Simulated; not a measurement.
## CsCl: computed property card

CsCl:
```
CsCl
1.0
    4.17510     0.00000     0.00000
    0.00000     4.17510     0.00000
    0.00000     0.00000     4.17510
Cs Cl
1 1
Cartesian
  0.00000   0.00000   0.00000
  2.08755   2.08755   2.08755
```

Space group Pm-3m (No. 221), CsCl type; conventional cell a = b = c = 4.175 Å, α = β = γ = 90.00°.

Method: the unnamed program at the HSE06 level (PAW). Geometry: relaxed at this level of theory. Other levels are named where they apply.

Cell and energy:

```
Property             Result
---------------  ----------
Volume per atom    36.39 Å³
Density          3.84 g/cm³
```

Electronic structure:

```
Item                                                                                   Value
----------------------------  --------------------------------------------------------------
Band gap                                                                    6.41 eV (direct)
Valence-band maximum                                                                    at Γ
Conduction-band minimum                                                                 at Γ
Gap with spin–orbit coupling  6.34 eV (at the special points and the edges found without it)
```

Mechanics:

```
Property                               Value
----------------------------------  --------
Bulk modulus (Birch–Murnaghan fit)  15.5 GPa
Pressure derivative B′                   5.1
```

Charges:

```
Quantity                     Result
-------------  --------------------
Bader charges  Cs +0.86, Cl -0.86 e
```

Measured values beside these (the calculation is for a static lattice, so differences also hold thermal and zero-point effects unless the basis says static lattice):

| quantity | measured | HSE06 | basis and source |
|---|---|---|---|
| B₀ (GPa) | 18.2 | 15.5 | room temperature; as given in arXiv:1605.08080 |

Symmetry was held in the HSE06 relaxation. The hybrid was solved on a coarse mesh, the path and, where they were found, the r²SCAN edge points; its band edges are the extreme levels among these. Spin–orbit coupling is left out wherever it is not named.

Potentials: the earlier of the program's two PAW sets. The files were generated under PBE; for other functionals the program regenerates the frozen cores, and for LDA and PBEsol the local potential too.
